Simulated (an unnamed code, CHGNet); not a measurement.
Ladder of methods for the lattice parameter a of rock-salt YN

Reference value: 4.877 Å (measured, temperature not stated, no zero-point or thermal correction; as tabulated in Soto et al. (2007), arXiv:cond-mat/0703568).

Question: What do CHGNet-r²SCAN, LDA, PBE, PBEsol, rVV10, r²SCAN-D4, HSE06 give, and how far is each from the reference?

Answer: 
```
level (code)            value (Å)  difference (%)
----------------------  ---------  --------------
CHGNet-r²SCAN (CHGNet)      4.897           +0.41
LDA (unnamed code)                4.820           -1.17
PBE (unnamed code)                4.906           +0.59
PBEsol (unnamed code)             4.856           -0.43
rVV10 (unnamed code)              4.929           +1.07
r²SCAN-D4 (unnamed code)          4.883           +0.12
HSE06 (unnamed code)              4.882           +0.10
```

The reference's temperature isn't stated, so close values are not ranked against it.

The measured value isn't corrected to a static lattice, so vibrations enter the comparison. A static lattice is as a rule a little smaller than the measured one.  Cutoffs and k meshes differ between the levels. The unnamed code's density-functional and Hartree–Fock values are scalar-relativistic unless marked +SOC, with PAW data made under PBE.

Machine-learned potentials (CHGNet-r²SCAN) are trained on DFT data, which may include these solids.

Differences are worked out from the printed values.

The unnamed code is a program for electronic structure.
